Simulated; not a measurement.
Chalcopyrite AgGaSe2 was calculated with r²SCAN50 (PAW).

Numerical settings: plane-wave cutoff 520 eV, 6×6×6 k mesh, Fermi–Dirac smearing 0.01 eV, no spin polarisation, scalar-relativistic PAW data made under PBE.

Cell (measured lattice):

Space group I-42d (No. 122); a = b = 5.9921 Å, c = 10.8830 Å, α = β = γ = 90.00°

```csv
atom,site,symmetry,x,y,z
Ga,4b,-4..,0.0000,0.0000,0.5000
Ag,4a,-4..,0.0000,0.0000,0.0000
Se,8d,.2.,0.2883,0.2500,0.1250
```
(The calculation used a cell of 8 atoms; values per cell refer to that cell.)

What does this level give for the band gap?


band gap: 4.07 eV (on the SCF k mesh)

Measured, for comparison: band gap 1.83 eV (temperature not stated, not corrected to a static lattice, direct or pseudo-direct at Γ; as tabulated in Ghosh et al. (2024), arXiv:2401.16805).

Note: cell and atoms aren't relaxed at this level (largest force component 0.03 eV/Å, pressure 0.3 GPa).

Spin–orbit coupling is not included.

Cost on a shared machine: about 25 core-minutes (a rough figure).
